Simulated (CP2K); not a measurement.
# C3H6O (acetone), step by step, part 2 of 2

CP2K 2026.2. Earlier steps stand in the parts before.

### 4 The doublet cation: a structure relaxation at AM1 (run 3)

Input file molecule.xyz:

```xyz
10

C      5.855788     7.489973     5.921756
C      7.109121     6.698991     6.118905
C      7.129647     5.792278     7.307520
O      8.069427     6.789169     5.346626
H      4.970986     6.809027     5.898299
H      5.729067     8.211225     6.765725
H      5.897948     8.063162     4.963292
H      6.363987     4.988326     7.181195
H      8.134114     5.316145     7.422940
H      6.892829     6.368206     8.234531
```

Input file job.inp:

```
&GLOBAL
  PROJECT job
  RUN_TYPE GEO_OPT
  PRINT_LEVEL LOW
&END GLOBAL
&FORCE_EVAL
  METHOD Quickstep
  &DFT
    CHARGE 1
    MULTIPLICITY 2
    SPIN_POLARIZED T
    # Quickstep
    &QS
      METHOD AM1
      EPS_DEFAULT 1.0E-10
      &SE
        &COULOMB
          CUTOFF [angstrom] 50
          RC_RANGE [angstrom] 0
        &END COULOMB
        &EXCHANGE
          CUTOFF [angstrom] 50
          RC_RANGE [angstrom] 0
        &END EXCHANGE
      &END SE
    &END QS
    # no periodic images
    &POISSON
      PERIODIC NONE
      POISSON_SOLVER ANALYTIC
    &END POISSON
    # SCF settings
    &SCF
      SCF_GUESS ATOMIC
      EPS_SCF 1.0E-06
      MAX_SCF 150
      &DIAGONALIZATION
        ALGORITHM STANDARD
      &END DIAGONALIZATION
      &MIXING
        METHOD DIRECT_P_MIXING
        ALPHA 0.4
      &END MIXING
    &END SCF
    # extra output
    &PRINT
      &MOMENTS
        PERIODIC F
        REFERENCE COM
        MAX_MOMENT 1
      &END MOMENTS
      &MULLIKEN OFF
      &END MULLIKEN
      &HIRSHFELD OFF
      &END HIRSHFELD
    &END PRINT
  &END DFT
  # structure
  &SUBSYS
    &CELL
      ABC [angstrom] 13.2 13.2 13.3
      PERIODIC NONE
    &END CELL
    &TOPOLOGY
      COORD_FILE_NAME molecule.xyz
      COORD_FILE_FORMAT XYZ
      &CENTER_COORDINATES
      &END CENTER_COORDINATES
    &END TOPOLOGY
  &END SUBSYS
&END FORCE_EVAL
# ionic moves
&MOTION
  &GEO_OPT
    OPTIMIZER BFGS
    MAX_ITER 100
    MAX_FORCE 4.5E-04
    RMS_FORCE 3.0E-04
  &END GEO_OPT
  # extra output
  &PRINT
    &TRAJECTORY
      &EACH
        GEO_OPT 1
      &END EACH
    &END TRAJECTORY
    &FORCES ON
      &EACH
        GEO_OPT 1
      &END EACH
    &END FORCES
    &RESTART OFF
    &END RESTART
    &RESTART_HISTORY OFF
    &END RESTART_HISTORY
  &END PRINT
&END MOTION
```

Launch:

```console
OMP_NUM_THREADS=1 cp2k.psmp -i job.inp > job.out 2>&1
```

The log of the run:

```text
CP2K| version string:                                       CP2K version 2026.2
[...]
 GLOBAL| Method name                                                        CP2K
[...]
 GLOBAL| Run type                                                        GEO_OPT
[...]
                             - Atoms:                                         10
[...]
                             - Spherical basis functions:                     22
[...]
 Number of electrons:                                                         12
[...]
     1 P_Mix/Diag. 0.40E+00    0.0     0.37980254       -21.6013387037 -2.16E+01
[...]
  *** SCF run converged in    25 steps ***
[...]
 ENERGY| Total FORCE_EVAL ( QS ) energy [hartree]            -28.573855253661790
[...]
 OPT| Step number                                                              0
[...]
 OPT| Total energy [hartree]                                      -28.5738552537
[...]
 OPT| Step number                                                              7
[...]
 OPT| Total energy [hartree]                                      -28.5751124340
[...]
 OPT| Step number                                                              8
[...]
 OPT| Total energy [hartree]                                      -28.5751125475
[...]
 ***                    GEOMETRY OPTIMIZATION COMPLETED                      ***
[...]
    10 DIIS/Diag.  0.26E-06    0.0     0.00000078       -28.5751125475 -1.07E-11
  *** SCF run converged in    10 steps ***
  Core-core repulsion energy [eV]:                           1553.33536750144617
  Core Hamiltonian energy [eV]:                             -1197.19133713236761
  Two-electron integral energy [eV]:                        -2267.42477328674067
  Electronic energy [eV]:                                   -2330.90372377573794
  Total energy [eV]:                                         -777.56835627429166
  Atomic reference energy [eV]:                               785.29579831921501
  Heat of formation [kcal/mol]:                               178.19906101385985
[...]
 SE_DIPOLE| Moment [Debye]          1.54366111       0.14515488      -1.24118727
 SE_DIPOLE| Derivative [a.u.]       0.00000000       0.00000000       0.00000000
 ENERGY| Total FORCE_EVAL ( QS ) energy [hartree]            -28.575112547498932
[...]
```

Run time: 0.91 s. Hardware: 1 thread of Arm Neoverse N1, shared host; peak memory 0.14 GiB.

Steps, from the record of the run:

```
step  energy from the first frame kept (eV)  largest force (eV/Å)
   1                                 0.0000                0.3037
   2                                -0.0053                0.1629
   3                                -0.0060                0.1024
   4                                -0.0064                0.0258
   5                                -0.0067                0.0477
   6                                -0.0069                0.0564
   7                                -0.0069                0.0280
   8                                -0.0069                0.0179
   9                                -0.0069                0.0179
```

After the run. Bond lengths: C1–C2 1.494 Å, C2–C3 1.494 Å, C2–O4 1.255 Å, C1–H5 1.124 Å, C1–H6 1.126 Å, C1–H7 1.121 Å, C3–H8 1.126 Å, C3–H9 1.121 Å, C3–H10 1.124 Å. Some angles: C1–C2–C3 119.7°, C1–C2–O4 120.2°, C3–C2–O4 120.2°, C2–C1–H5 108.6°, C2–C1–H6 108.2°, C2–C1–H7 111.9°, C2–C3–H8 108.1°, C2–C3–H9 111.9°, C2–C3–H10 108.6°, H5–C1–H6 108.9°.

### 5 Energy and gradient at AM1 (run 4)

Input file molecule.xyz:

```xyz
10

C      5.894759     7.506183     5.955666
C      7.127650     6.696037     6.192680
C      7.193954     5.777517     7.369316
O      8.103399     6.788225     5.408676
H      5.008944     6.813832     5.940245
H      5.778854     8.228103     6.811623
H      5.947568     8.075672     4.991482
H      6.419010     4.973014     7.229526
H      8.205661     5.306496     7.475786
H      6.947624     6.363667     8.296667
```

Input file molecule.inp:

```
&FORCE_EVAL
  METHOD Quickstep
  &DFT
    # Quickstep
    &QS
      METHOD AM1
      EPS_DEFAULT 1.0E-10
      &SE
        &COULOMB
          CUTOFF [angstrom] 50
          RC_RANGE [angstrom] 0
        &END COULOMB
        &EXCHANGE
          CUTOFF [angstrom] 50
          RC_RANGE [angstrom] 0
        &END EXCHANGE
      &END SE
    &END QS
    # cluster boundary conditions
    &POISSON
      PERIODIC NONE
      POISSON_SOLVER ANALYTIC
    &END POISSON
    # SCF settings
    &SCF
      SCF_GUESS ATOMIC
      EPS_SCF 1.0E-06
      MAX_SCF 100
      ADDED_MOS 2
      &DIAGONALIZATION
        ALGORITHM STANDARD
      &END DIAGONALIZATION
      &MIXING
        METHOD DIRECT_P_MIXING
        ALPHA 0.4
      &END MIXING
    &END SCF
    &PRINT
      &MOMENTS
        PERIODIC F
        REFERENCE COM
        MAX_MOMENT 1
      &END MOMENTS
      &MO ON
        ENERGIES T
        OCCUPATION_NUMBERS T
        NDIGITS 6
        &EACH
          QS_SCF 0
        &END EACH
        ADD_LAST NUMERIC
      &END MO
      &HIRSHFELD OFF
      &END HIRSHFELD
    &END PRINT
  &END DFT
  &SUBSYS
    # vacuum box
    &CELL
      ABC 13.2 13.3 13.3
      PERIODIC NONE
    &END CELL
    &TOPOLOGY
      COORD_FILE_NAME molecule.xyz
      COORD_FILE_FORMAT XYZ
      &CENTER_COORDINATES
      &END CENTER_COORDINATES
    &END TOPOLOGY
  &END SUBSYS
  # extra output
  &PRINT
    &FORCES ON
    &END FORCES
  &END PRINT
&END FORCE_EVAL

&GLOBAL
  PROJECT molecule
  RUN_TYPE ENERGY_FORCE
  PRINT_LEVEL MEDIUM
&END GLOBAL
```

Launch:

```console
OMP_NUM_THREADS=1 cp2k.psmp -i molecule.inp > molecule.out 2>&1
```

The log of the run:

```text
CP2K| version string:                                       CP2K version 2026.2
[...]
 GLOBAL| Method name                                                        CP2K
[...]
 GLOBAL| Run type                                                   ENERGY_FORCE
[...]
                             - Atoms:                                         10
[...]
                             - Spherical basis functions:                     22
[...]
 Number of electrons:                                                         24
[...]
     1 P_Mix/Diag. 0.40E+00    0.0     0.76939876       -22.0936726893 -2.21E+01
[...]
    18 DIIS/Diag.  0.99E-07    0.0     0.00000021       -28.9358845842 -8.24E-13
  *** SCF run converged in    18 steps ***
  Core-core repulsion energy [eV]:                           1553.33555318896833
  Core Hamiltonian energy [eV]:                             -1240.98273351521379
  Two-electron integral energy [eV]:                        -2199.47656464786360
  Electronic energy [eV]:                                   -2340.72101583914537
  Total energy [eV]:                                         -787.38546265017737
  Atomic reference energy [eV]:                               785.29579831921501
  Heat of formation [kcal/mol]:                               -48.18880807476003
[...]
 SE_DIPOLE| Moment [Debye]          2.35469725       0.22137896      -1.89322249
 SE_DIPOLE| Derivative [a.u.]       0.00000000       0.00000000       0.00000000
 ENERGY| Total FORCE_EVAL ( QS ) energy [hartree]            -28.935884584218520
 FORCES| Atomic forces [hartree/bohr]
 FORCES|   Atom     x               y               z               |f|
 FORCES|      1 -3.21079030E-03 -4.67527365E-03  9.65565832E-03   1.11981738E-02
 FORCES|      2  3.43854337E-02  3.49402582E-03 -2.73179981E-02   4.40549576E-02
 FORCES|      3 -1.07014588E-02  3.15241622E-03  1.25916640E-03   1.12269518E-02
 FORCES|      4 -2.45983247E-02 -2.39076064E-03  1.96811529E-02   3.15933711E-02
 FORCES|      5  2.22631622E-03  4.72107527E-03 -7.59251213E-04   5.27460880E-03
 FORCES|      6 -1.15945644E-03 -2.17769859E-03 -4.97770301E-03   5.55555917E-03
 FORCES|      7  6.29477889E-04 -2.64217376E-03  3.60946683E-03   4.51725308E-03
 FORCES|      8  4.33428930E-03  2.41459485E-03  2.48984843E-03   5.55118701E-03
 FORCES|      9 -3.65874025E-03  2.40443297E-03 -1.13671500E-03   4.52325095E-03
 FORCES|     10  1.75325336E-03 -4.30063850E-03 -2.50362559E-03   5.27612831E-03
 FORCES| Sum    -4.64905892E-16 -4.02455846E-16  5.82867088E-16
 FORCES| Total atomic force                                       8.47255710E-16
[...]
```

It took 0.47 s on 1 thread of Arm Neoverse N1, shared host; peak memory 0.14 GiB.

### 6 Results

This closing draws on all 2 parts.

| quantity | value |
| --- | --- |
| run 1, AM1: total energy at the end | -28.93757 Eh |
| run 1, AM1: dipole moment | 2.92 D |
| run 1, AM1: heat of formation | -49.2 kcal/mol |
| doublet cation, run 2: total energy | -28.57386 Eh |
| doublet cation, run 2: HOMO energy (highest over α and β) | -18.66 eV |
| doublet cation, run 2: heat of formation at this unrelaxed shape | 179.0 kcal/mol |
| doublet cation, run 2: largest force on an atom | 1.483 eV/Å |
| doublet cation, run 3: total energy at the end | -28.57511 Eh |
| doublet cation, run 3: heat of formation | 178.2 kcal/mol |
| run 4, AM1: total energy | -28.93588 Eh |
| run 4, AM1: dipole moment | 3.03 D |
| run 4, AM1: HOMO energy | -10.66 eV |
| run 4, AM1: LUMO energy | 0.78 eV |
| run 4, AM1: HOMO–LUMO gap | 11.44 eV |
| run 4, AM1: heat of formation at this unrelaxed shape | -48.2 kcal/mol |
| run 4, AM1: largest force on an atom | 2.265 eV/Å |
| adiabatic ionisation energy (to the doublet cation, no zero-point term) | 9.863 eV |

What this shows: The adiabatic ionisation energy (to the doublet cation, no zero-point term) is 9.86 eV (227 kcal/mol). The largest force (run 4, AM1) is 2.27 eV/Å: the shape isn't a stationary point for this species at this level. The optimisation (run 1, AM1) took 4 steps. Experiment gives 2.88 D for the dipole moment (NIST CCCBDB), so the computed value is 0.04 D (1.3 %) too high. The measured heat of formation at 298 K is -51.6 kcal/mol (Active Thermochemical Tables); the method is off by +2.4 kcal/mol. The optimisation (doublet cation, run 3) took 8 steps.
